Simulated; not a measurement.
# CH2O2 (singlet): PBE, BLYP, r2SCAN, PBE0, B3LYP over a series of basis sets

Aim: see how these functionals change with the basis for CH2O2 (singlet), beside the wave-function levels in the same sets.

The runs use an electronic-structure code, Gaussian basis; all electrons in the functionals.

To be run: PBE, BLYP, r2SCAN, PBE0, B3LYP, at STO-3G; 6-31G; 6-31G*; cc-pVDZ; cc-pVTZ; cc-pVQZ.

27 further runs of the same task are left out: 7 for a known fault of the program, 4 that didn't finish, 16 set aside as unsound or not needed.

## Step 1: What is computed

The geometry is an MP2(full)/6-31G* stationary point (not a proven minimum).

5 atoms, charge 0, spin multiplicity 1.

Atoms are counted from 1 here; the program's logs count them from 0.

Bond lengths: O1–C2 1.350 Å, O1–H4 0.980 Å, C2–O3 1.212 Å, C2–H5 1.096 Å. Angles: C2–O1–H4 106.0°, O1–C2–O3 125.1°, O1–C2–H5 109.4°, O3–C2–H5 125.5°.

As a file:

```xyz
5
CH2O2
O    -1.0631   -0.4340    0.0000
C    -0.0221    0.4264    0.0000
O     1.1472    0.1062    0.0000
H    -0.6717   -1.3327    0.0000
H    -0.4000    1.4554    0.0000
```

No dispersion term is added. B3LYP takes the VWN-RPA correlation.

## Step 2: PBE, STO-3G

Contents of in.yaml:

```yaml
crystal:
  periodic: [false, false, false]
  atoms:
    - {symbol: O, position_ang: [-1.063089, -0.433995, 0.000000]}
    - {symbol: C, position_ang: [-0.022144, 0.426386, 0.000000]}
    - {symbol: O, position_ang: [1.147228, 0.106178, 0.000000]}
    - {symbol: H, position_ang: [-0.671714, -1.332697, 0.000000]}
    - {symbol: H, position_ang: [-0.399991, 1.455404, 0.000000]}
basis:
  gaussian: {orbitals: STO-3G}
magnetization: {spin_polarized: true, initial_magnetization: 0}
hamiltonian: {xc: {name: PBE}}
output: {orbitals: {seedname: orbitals}}
```

On the command line:

```
> dft run in.yaml --threads 1 --pin off --events-out ev --progress --plain --max-ram 4160MiB --backend cpu
```

The program printed, cut to the lines that bear on the results:

```text
Functional definition: PBE
  name "PBE"
  cite "Perdew, Burke & Ernzerhof, Phys. Rev. Lett. 77, 3865 (1996) doi:10.1103/PhysRevLett.77.3865"
  parent pbe
[...]
243 factors; integrals over basis functions are off by at most 2.6e-5 eV
[...]
mean field -5087.39974216 eV, -186.9584921609 hartree, gradient 2.2e-5 eV, S^2 0.000000; 0 other end points of the search recorded, 0 dependent functions left out
reference -5087.39975554 eV, -186.9584926528 hartree; 12, 12 occupied and 5, 5 virtual orbitals, 243 factors
Total energy: -5087.39975554 eV, -186.9584926528 hartree
```

It took 0.42 s on 1 thread of AMD EPYC 7R13, shared host.

From the report: ⟨S²⟩ of the determinant 0.000 (pure singlet: 0.00).

## Step 3: PBE, 6-31G

in.yaml, as its differences from that of step 2:

```diff
@@ -9,4 +9,3 @@
 basis:
-  gaussian: {orbitals: STO-3G}
-magnetization: {spin_polarized: true, initial_magnetization: 0}
+  gaussian: {orbitals: 6-31G}
 hamiltonian: {xc: {name: PBE}}
```

Same command.

The program printed, cut to the lines that bear on the results:

```text
Functional definition: PBE
  name "PBE"
  cite "Perdew, Burke & Ernzerhof, Phys. Rev. Lett. 77, 3865 (1996) doi:10.1103/PhysRevLett.77.3865"
  parent pbe
[...]
341 factors; integrals over basis functions are off by at most 2.7e-4 eV
[...]
mean field -5156.23433355 eV, -189.4881167367 hartree, gradient 1.5e-5 eV, S^2 0.000000; 0 other end points of the search recorded, 0 dependent functions left out
reference -5156.23434761 eV, -189.4881172533 hartree; 12, 12 occupied and 19, 19 virtual orbitals, 341 factors
Total energy: -5156.23434761 eV, -189.4881172533 hartree
```

Wall time 0.36 s (1 thread of AMD EPYC 7R13, shared host).

## Step 4: PBE, 6-31G*

in.yaml, as its differences from that of step 3:

```diff
@@ -9,3 +9,3 @@
 basis:
-  gaussian: {orbitals: 6-31G}
+  gaussian: {orbitals: "6-31G*"}
 hamiltonian: {xc: {name: PBE}}
```

Launched as before.

The program printed, cut to the lines that bear on the results:

```text
Functional definition: PBE
  name "PBE"
  cite "Perdew, Burke & Ernzerhof, Phys. Rev. Lett. 77, 3865 (1996) doi:10.1103/PhysRevLett.77.3865"
  parent pbe
[...]
525 factors; their error is unknown
[...]
mean field -5158.03698222 eV, -189.5543628537 hartree, gradient 1.1e-5 eV, S^2 0.000000; 0 other end points of the search recorded, 0 dependent functions left out
reference -5158.03699598 eV, -189.5543633591 hartree; 12, 12 occupied and 37, 37 virtual orbitals, 525 factors
Total energy: -5158.03699598 eV, -189.5543633591 hartree
```

It took 0.42 s on 1 thread of AMD EPYC 7R13, shared host.

## Step 5: PBE, cc-pVDZ

in.yaml, as its differences from that of step 4:

```diff
@@ -9,3 +9,3 @@
 basis:
-  gaussian: {orbitals: "6-31G*"}
+  gaussian: {orbitals: cc-pVDZ}
 hamiltonian: {xc: {name: PBE}}
```

Same command.

The program printed, cut to the lines that bear on the results:

```text
Functional definition: PBE
  name "PBE"
  cite "Perdew, Burke & Ernzerhof, Phys. Rev. Lett. 77, 3865 (1996) doi:10.1103/PhysRevLett.77.3865"
  parent pbe
[...]
566 factors; their error is unknown
[...]
mean field -5158.52482462 eV, -189.5722907310 hartree, gradient 1.4e-5 eV, S^2 0.000000; 0 other end points of the search recorded, 0 dependent functions left out
reference -5158.52484428 eV, -189.5722914536 hartree; 12, 12 occupied and 40, 40 virtual orbitals, 566 factors
Total energy: -5158.52484428 eV, -189.5722914536 hartree
```

It took 0.45 s on 1 thread of AMD EPYC 7R13, shared host.

## Step 6: PBE, cc-pVTZ

in.yaml, as its differences from that of step 5:

```diff
@@ -9,3 +9,3 @@
 basis:
-  gaussian: {orbitals: cc-pVDZ}
+  gaussian: {orbitals: cc-pVTZ}
 hamiltonian: {xc: {name: PBE}}
```

The command is unchanged.

The program printed, cut to the lines that bear on the results:

```text
Functional definition: PBE
  name "PBE"
  cite "Perdew, Burke & Ernzerhof, Phys. Rev. Lett. 77, 3865 (1996) doi:10.1103/PhysRevLett.77.3865"
  parent pbe
[...]
618 factors; their error is unknown
[...]
mean field -5160.28489975 eV, -189.6369722991 hartree, gradient 4.1e-5 eV, S^2 0.000000; 0 other end points of the search recorded, 0 dependent functions left out
reference -5160.28492379 eV, -189.6369731825 hartree; 12, 12 occupied and 106, 106 virtual orbitals, 618 factors
Total energy: -5160.28492379 eV, -189.6369731825 hartree
```

Wall time 0.91 s (1 thread of AMD EPYC 7R13, shared host).

## Step 7: PBE, cc-pVQZ

in.yaml, as its differences from that of step 6:

```diff
@@ -9,3 +9,3 @@
 basis:
-  gaussian: {orbitals: cc-pVTZ}
+  gaussian: {orbitals: cc-pVQZ}
 hamiltonian: {xc: {name: PBE}}
```

On the command line:

```
> dft run in.yaml --threads 2 --pin off --events-out ev --progress --plain --max-ram 49920MiB --backend cuda --devices 0, --max-vram 37GiB
```

The program printed, cut to the lines that bear on the results:

```text
Functional definition: PBE
  name "PBE"
  cite "Perdew, Burke & Ernzerhof, Phys. Rev. Lett. 77, 3865 (1996) doi:10.1103/PhysRevLett.77.3865"
  parent pbe
[...]
682 factors; their error is unknown
[...]
mean field -5160.76416760 eV, -189.6545850677 hartree, gradient 4.0e-5 eV, S^2 0.000000; 0 other end points of the search recorded, 0 dependent functions left out
reference -5160.76419611 eV, -189.6545861156 hartree; 12, 12 occupied and 213, 213 virtual orbitals, 682 factors
Total energy: -5160.76419611 eV, -189.6545861156 hartree
```

It took 8 s on 1 × H100 (card shared with other runs) with 2 threads of AMD EPYC 7R13, shared host; peak host memory 0.78 GiB.

## Step 8: BLYP, STO-3G

in.yaml, as its differences from that of step 7:

```diff
@@ -9,4 +9,4 @@
 basis:
-  gaussian: {orbitals: cc-pVQZ}
-hamiltonian: {xc: {name: PBE}}
-output: {orbitals: {seedname: orbitals}}
+  gaussian: {orbitals: STO-3G}
+magnetization: {spin_polarized: true, initial_magnetization: 0}
+hamiltonian: {xc: {name: BLYP}}
```

On the command line:

```
> dft run in.yaml --threads 1 --pin off --events-out ev --progress --plain --max-ram 4160MiB --backend cpu
```

The program printed, cut to the lines that bear on the results:

```text
Functional definition: BLYP
  name "BLYP"
  cite "Becke, Phys. Rev. A 38, 3098 (1988) doi:10.1103/PhysRevA.38.3098"
  cite "Lee, Yang & Parr, Phys. Rev. B 37, 785 (1988) doi:10.1103/PhysRevB.37.785"
[...]
243 factors; integrals over basis functions are off by at most 2.6e-5 eV
[...]
mean field -5090.90602687 eV, -187.0873457475 hartree, gradient 2.1e-5 eV, S^2 0.000000; 0 other end points of the search recorded, 0 dependent functions left out
reference -5090.90618410 eV, -187.0873515256 hartree; 12, 12 occupied and 5, 5 virtual orbitals, 243 factors
Total energy: -5090.90618410 eV, -187.0873515256 hartree
```

Run time: 0.39 s. Hardware: 1 thread of AMD EPYC 7R13, shared host.

From the report: ⟨S²⟩ of the determinant 0.000 (pure singlet: 0.00).

## Step 9: BLYP, 6-31G

in.yaml, as its differences from that of step 8:

```diff
@@ -9,4 +9,3 @@
 basis:
-  gaussian: {orbitals: STO-3G}
-magnetization: {spin_polarized: true, initial_magnetization: 0}
+  gaussian: {orbitals: 6-31G}
 hamiltonian: {xc: {name: BLYP}}
```

The command is unchanged.

The program printed, cut to the lines that bear on the results:

```text
Functional definition: BLYP
  name "BLYP"
  cite "Becke, Phys. Rev. A 38, 3098 (1988) doi:10.1103/PhysRevA.38.3098"
  cite "Lee, Yang & Parr, Phys. Rev. B 37, 785 (1988) doi:10.1103/PhysRevB.37.785"
[...]
341 factors; integrals over basis functions are off by at most 2.7e-4 eV
[...]
mean field -5160.79642530 eV, -189.6557705164 hartree, gradient 1.6e-5 eV, S^2 0.000000; 0 other end points of the search recorded, 0 dependent functions left out
reference -5160.79659575 eV, -189.6557767804 hartree; 12, 12 occupied and 19, 19 virtual orbitals, 341 factors
Total energy: -5160.79659575 eV, -189.6557767804 hartree
```

Wall time 0.33 s (1 thread of AMD EPYC 7R13, shared host).

## Step 10: BLYP, 6-31G*

in.yaml, as its differences from that of step 9:

```diff
@@ -9,3 +9,3 @@
 basis:
-  gaussian: {orbitals: 6-31G}
+  gaussian: {orbitals: "6-31G*"}
 hamiltonian: {xc: {name: BLYP}}
```

Same command.

The program printed, cut to the lines that bear on the results:

```text
Functional definition: BLYP
  name "BLYP"
  cite "Becke, Phys. Rev. A 38, 3098 (1988) doi:10.1103/PhysRevA.38.3098"
  cite "Lee, Yang & Parr, Phys. Rev. B 37, 785 (1988) doi:10.1103/PhysRevB.37.785"
[...]
525 factors; their error is unknown
[...]
mean field -5162.54956897 eV, -189.7201973577 hartree, gradient 9.7e-6 eV, S^2 0.000000; 0 other end points of the search recorded, 0 dependent functions left out
reference -5162.54973550 eV, -189.7202034776 hartree; 12, 12 occupied and 37, 37 virtual orbitals, 525 factors
Total energy: -5162.54973550 eV, -189.7202034776 hartree
```

Run time: 0.42 s. Hardware: 1 thread of AMD EPYC 7R13, shared host.

## Step 11: BLYP, cc-pVDZ

in.yaml, as its differences from that of step 10:

```diff
@@ -9,3 +9,3 @@
 basis:
-  gaussian: {orbitals: "6-31G*"}
+  gaussian: {orbitals: cc-pVDZ}
 hamiltonian: {xc: {name: BLYP}}
```

The command is unchanged.

The program printed, cut to the lines that bear on the results:

```text
Functional definition: BLYP
  name "BLYP"
  cite "Becke, Phys. Rev. A 38, 3098 (1988) doi:10.1103/PhysRevA.38.3098"
  cite "Lee, Yang & Parr, Phys. Rev. B 37, 785 (1988) doi:10.1103/PhysRevB.37.785"
[...]
566 factors; their error is unknown
[...]
mean field -5163.00540495 eV, -189.7369490212 hartree, gradient 9.1e-6 eV, S^2 0.000000; 0 other end points of the search recorded, 0 dependent functions left out
reference -5163.00560664 eV, -189.7369564330 hartree; 12, 12 occupied and 40, 40 virtual orbitals, 566 factors
Total energy: -5163.00560664 eV, -189.7369564330 hartree
```

Wall time 0.42 s (1 thread of AMD EPYC 7R13, shared host).

## Step 12: BLYP, cc-pVTZ

in.yaml, as its differences from that of step 11:

```diff
@@ -9,3 +9,3 @@
 basis:
-  gaussian: {orbitals: cc-pVDZ}
+  gaussian: {orbitals: cc-pVTZ}
 hamiltonian: {xc: {name: BLYP}}
```

The command is unchanged.

The program printed, cut to the lines that bear on the results:

```text
Functional definition: BLYP
  name "BLYP"
  cite "Becke, Phys. Rev. A 38, 3098 (1988) doi:10.1103/PhysRevA.38.3098"
  cite "Lee, Yang & Parr, Phys. Rev. B 37, 785 (1988) doi:10.1103/PhysRevB.37.785"
[...]
618 factors; their error is unknown
[...]
mean field -5164.95680999 eV, -189.8086618335 hartree, gradient 4.0e-5 eV, S^2 0.000000; 0 other end points of the search recorded, 0 dependent functions left out
reference -5164.95703626 eV, -189.8086701491 hartree; 12, 12 occupied and 106, 106 virtual orbitals, 618 factors
Total energy: -5164.95703626 eV, -189.8086701491 hartree
```

Run time: 0.94 s. Hardware: 1 thread of AMD EPYC 7R13, shared host.

## Step 13: BLYP, cc-pVQZ

in.yaml, as its differences from that of step 12:

```diff
@@ -9,3 +9,3 @@
 basis:
-  gaussian: {orbitals: cc-pVTZ}
+  gaussian: {orbitals: cc-pVQZ}
 hamiltonian: {xc: {name: BLYP}}
```

On the command line:

```
> dft run in.yaml --threads 2 --pin off --events-out ev --progress --plain --max-ram 49920MiB --backend cuda --devices 0, --max-vram 37GiB
```

The program printed, cut to the lines that bear on the results:

```text
Functional definition: BLYP
  name "BLYP"
  cite "Becke, Phys. Rev. A 38, 3098 (1988) doi:10.1103/PhysRevA.38.3098"
  cite "Lee, Yang & Parr, Phys. Rev. B 37, 785 (1988) doi:10.1103/PhysRevB.37.785"
[...]
682 factors; their error is unknown
[...]
mean field -5165.45442495 eV, -189.8269488461 hartree, gradient 2.6e-5 eV, S^2 0.000000; 0 other end points of the search recorded, 0 dependent functions left out
reference -5165.45467169 eV, -189.8269579138 hartree; 12, 12 occupied and 213, 213 virtual orbitals, 682 factors
Total energy: -5165.45467169 eV, -189.8269579138 hartree
```

Run time: 7 s. Hardware: 1 × H100 (card shared with other runs) with 2 threads of AMD EPYC 7R13, shared host; peak host memory 0.78 GiB.

## Step 14: r2SCAN, STO-3G

in.yaml, as its differences from that of step 13:

```diff
@@ -9,3 +9,4 @@
 basis:
-  gaussian: {orbitals: cc-pVQZ}
-hamiltonian: {xc: {name: BLYP}}
+  gaussian: {orbitals: STO-3G}
+magnetization: {spin_polarized: true, initial_magnetization: 0}
+hamiltonian: {xc: {name: r2SCAN}}
```

On the command line:

```
> dft run in.yaml --threads 1 --pin off --events-out ev --progress --plain --max-ram 4160MiB --backend cpu
```

The program printed, cut to the lines that bear on the results:

```text
Functional definition: r2SCAN
  name "r2SCAN"
  cite "Furness, Kaplan, Ning, Perdew & Sun, J. Phys. Chem. Lett. 11, 8208 (2020) doi:10.1021/acs.jpclett.0c02405"
  cite "Furness, Kaplan, Ning, Perdew & Sun, J. Phys. Chem. Lett. 11, 9248 (2020) doi:10.1021/acs.jpclett.0c03077"
  parent r2scan
[...]
243 factors; integrals over basis functions are off by at most 2.6e-5 eV
[...]
mean field -5091.08733055 eV, -187.0940085349 hartree, gradient 6.2e-5 eV, S^2 0.000000; 0 other end points of the search recorded, 0 dependent functions left out
reference -5091.08733437 eV, -187.0940086750 hartree; 12, 12 occupied and 5, 5 virtual orbitals, 243 factors
Total energy: -5091.08733437 eV, -187.0940086750 hartree
```

It took 0.84 s on 1 thread of AMD EPYC 7R13, shared host.

From the report: ⟨S²⟩ of the determinant 0.000 (pure singlet: 0.00).

## Step 15: r2SCAN, 6-31G

in.yaml, as its differences from that of step 14:

```diff
@@ -9,4 +9,3 @@
 basis:
-  gaussian: {orbitals: STO-3G}
-magnetization: {spin_polarized: true, initial_magnetization: 0}
+  gaussian: {orbitals: 6-31G}
 hamiltonian: {xc: {name: r2SCAN}}
```

The command is unchanged.

The program printed, cut to the lines that bear on the results:

```text
Functional definition: r2SCAN
  name "r2SCAN"
  cite "Furness, Kaplan, Ning, Perdew & Sun, J. Phys. Chem. Lett. 11, 8208 (2020) doi:10.1021/acs.jpclett.0c02405"
  cite "Furness, Kaplan, Ning, Perdew & Sun, J. Phys. Chem. Lett. 11, 9248 (2020) doi:10.1021/acs.jpclett.0c03077"
  parent r2scan
[...]
341 factors; integrals over basis functions are off by at most 2.7e-4 eV
[...]
mean field -5158.96579535 eV, -189.5884961066 hartree, gradient 3.8e-5 eV, S^2 0.000000; 0 other end points of the search recorded, 0 dependent functions left out
reference -5158.96579928 eV, -189.5884962508 hartree; 12, 12 occupied and 19, 19 virtual orbitals, 341 factors
Total energy: -5158.96579928 eV, -189.5884962508 hartree
```

Run time: 0.69 s. Hardware: 1 thread of AMD EPYC 7R13, shared host.

## Step 16: r2SCAN, 6-31G*

in.yaml, as its differences from that of step 15:

```diff
@@ -9,3 +9,3 @@
 basis:
-  gaussian: {orbitals: 6-31G}
+  gaussian: {orbitals: "6-31G*"}
 hamiltonian: {xc: {name: r2SCAN}}
```

Launched as before.

The program printed, cut to the lines that bear on the results:

```text
Functional definition: r2SCAN
  name "r2SCAN"
  cite "Furness, Kaplan, Ning, Perdew & Sun, J. Phys. Chem. Lett. 11, 8208 (2020) doi:10.1021/acs.jpclett.0c02405"
  cite "Furness, Kaplan, Ning, Perdew & Sun, J. Phys. Chem. Lett. 11, 9248 (2020) doi:10.1021/acs.jpclett.0c03077"
  parent r2scan
[...]
525 factors; their error is unknown
[...]
mean field -5160.86320652 eV, -189.6582246809 hartree, gradient 1.2e-5 eV, S^2 0.000000; 0 other end points of the search recorded, 0 dependent functions left out
reference -5160.86321046 eV, -189.6582248258 hartree; 12, 12 occupied and 37, 37 virtual orbitals, 525 factors
Total energy: -5160.86321046 eV, -189.6582248258 hartree
```

Run time: 0.88 s. Hardware: 1 thread of AMD EPYC 7R13, shared host.

## Step 17: r2SCAN, cc-pVDZ

in.yaml, as its differences from that of step 16:

```diff
@@ -9,3 +9,3 @@
 basis:
-  gaussian: {orbitals: "6-31G*"}
+  gaussian: {orbitals: cc-pVDZ}
 hamiltonian: {xc: {name: r2SCAN}}
```

Same command.

The program printed, cut to the lines that bear on the results:

```text
Functional definition: r2SCAN
  name "r2SCAN"
  cite "Furness, Kaplan, Ning, Perdew & Sun, J. Phys. Chem. Lett. 11, 8208 (2020) doi:10.1021/acs.jpclett.0c02405"
  cite "Furness, Kaplan, Ning, Perdew & Sun, J. Phys. Chem. Lett. 11, 9248 (2020) doi:10.1021/acs.jpclett.0c03077"
  parent r2scan
[...]
566 factors; their error is unknown
[...]
mean field -5161.47004505 eV, -189.6805255854 hartree, gradient 1.1e-5 eV, S^2 0.000000; 0 other end points of the search recorded, 0 dependent functions left out
reference -5161.47005062 eV, -189.6805257903 hartree; 12, 12 occupied and 40, 40 virtual orbitals, 566 factors
Total energy: -5161.47005062 eV, -189.6805257903 hartree
```

Run time: 0.94 s. Hardware: 1 thread of AMD EPYC 7R13, shared host.

## Step 18: r2SCAN, cc-pVTZ

in.yaml, as its differences from that of step 17:

```diff
@@ -9,3 +9,4 @@
 basis:
-  gaussian: {orbitals: cc-pVDZ}
+  gaussian: {orbitals: cc-pVTZ}
 hamiltonian: {xc: {name: r2SCAN}}
+output: {forces: true}
```

Launched as before.

The program printed, cut to the lines that bear on the results:

```text
Functional definition: r2SCAN
  name "r2SCAN"
  cite "Furness, Kaplan, Ning, Perdew & Sun, J. Phys. Chem. Lett. 11, 8208 (2020) doi:10.1021/acs.jpclett.0c02405"
  cite "Furness, Kaplan, Ning, Perdew & Sun, J. Phys. Chem. Lett. 11, 9248 (2020) doi:10.1021/acs.jpclett.0c03077"
  parent r2scan
[...]
618 factors; their error is unknown
[...]
Atom 1 at    -0.022144     0.426386     0.000000 Å, force     0.844196    -0.461415    -0.000000 eV/Å
Atom 2 at     1.147228     0.106178     0.000000 Å, force    -1.110847     0.265488    -0.000000 eV/Å
Atom 3 at    -0.671714    -1.332697     0.000000 Å, force    -0.178009     0.367512     0.000000 eV/Å
Atom 4 at    -0.399991     1.455404     0.000000 Å, force    -0.001607     0.049584     0.000000 eV/Å
Dipole moment:    -0.316817    -0.071337     0.000000 e Å
```

Run time: 1.9 s. Hardware: 1 thread of AMD EPYC 7R13, shared host.

## Step 19: r2SCAN, cc-pVQZ

in.yaml, as its differences from that of step 18:

```diff
@@ -9,4 +9,3 @@
 basis:
-  gaussian: {orbitals: cc-pVTZ}
+  gaussian: {orbitals: cc-pVQZ}
 hamiltonian: {xc: {name: r2SCAN}}
-output: {forces: true}
```

On the command line:

```
> dft run in.yaml --threads 2 --pin off --events-out ev --progress --plain --max-ram 49920MiB --backend cuda --devices 0, --max-vram 37GiB
```

The program printed, cut to the lines that bear on the results:

```text
Functional definition: r2SCAN
  name "r2SCAN"
  cite "Furness, Kaplan, Ning, Perdew & Sun, J. Phys. Chem. Lett. 11, 8208 (2020) doi:10.1021/acs.jpclett.0c02405"
  cite "Furness, Kaplan, Ning, Perdew & Sun, J. Phys. Chem. Lett. 11, 9248 (2020) doi:10.1021/acs.jpclett.0c03077"
  parent r2scan
[...]
682 factors; their error is unknown
[...]
mean field -5163.60190247 eV, -189.7588699007 hartree, gradient 3.2e-5 eV, S^2 0.000000; 0 other end points of the search recorded, 0 dependent functions left out
reference -5163.60191039 eV, -189.7588701918 hartree; 12, 12 occupied and 213, 213 virtual orbitals, 682 factors
Total energy: -5163.60191039 eV, -189.7588701918 hartree
```

Run time: 12 s. Hardware: 1 × H100 (card shared with other runs) with 2 threads of AMD EPYC 7R13, shared host; peak host memory 0.78 GiB.

## Step 20: PBE0, STO-3G

in.yaml, as its differences from that of step 19:

```diff
@@ -9,3 +9,5 @@
 basis:
-  gaussian: {orbitals: cc-pVQZ}
-hamiltonian: {xc: {name: r2SCAN}}
+  gaussian: {orbitals: STO-3G}
+magnetization: {spin_polarized: true, initial_magnetization: 0}
+hamiltonian: {xc: {name: PBE0}}
+output: {orbitals: {seedname: orbitals}}
```

On the command line:

```
> dft run in.yaml --threads 1 --pin off --events-out ev --progress --plain --max-ram 4160MiB --backend cpu
```

The program printed, cut to the lines that bear on the results:

```text
Functional definition: PBE0
  name "PBE0"
  cite "Adamo & Barone, J. Chem. Phys. 110, 6158 (1999) doi:10.1063/1.478522"
  cite "Perdew, Burke & Ernzerhof, Phys. Rev. Lett. 77, 3865 (1996) doi:10.1103/PhysRevLett.77.3865"
  parent pbe
[...]
243 factors; integrals over basis functions are off by at most 2.6e-5 eV
[...]
mean field -5087.95845666 eV, -186.9790245400 hartree, gradient 3.0e-5 eV, S^2 0.000000; 0 other end points of the search recorded, 0 dependent functions left out
reference -5087.95846673 eV, -186.9790249104 hartree; 12, 12 occupied and 5, 5 virtual orbitals, 243 factors
Total energy: -5087.95846673 eV, -186.9790249104 hartree
```

Wall time 0.42 s (1 thread of AMD EPYC 7R13, shared host).

From the report: ⟨S²⟩ of the determinant 0.000 (pure singlet: 0.00).

(Part 1 of 2 ends here.)
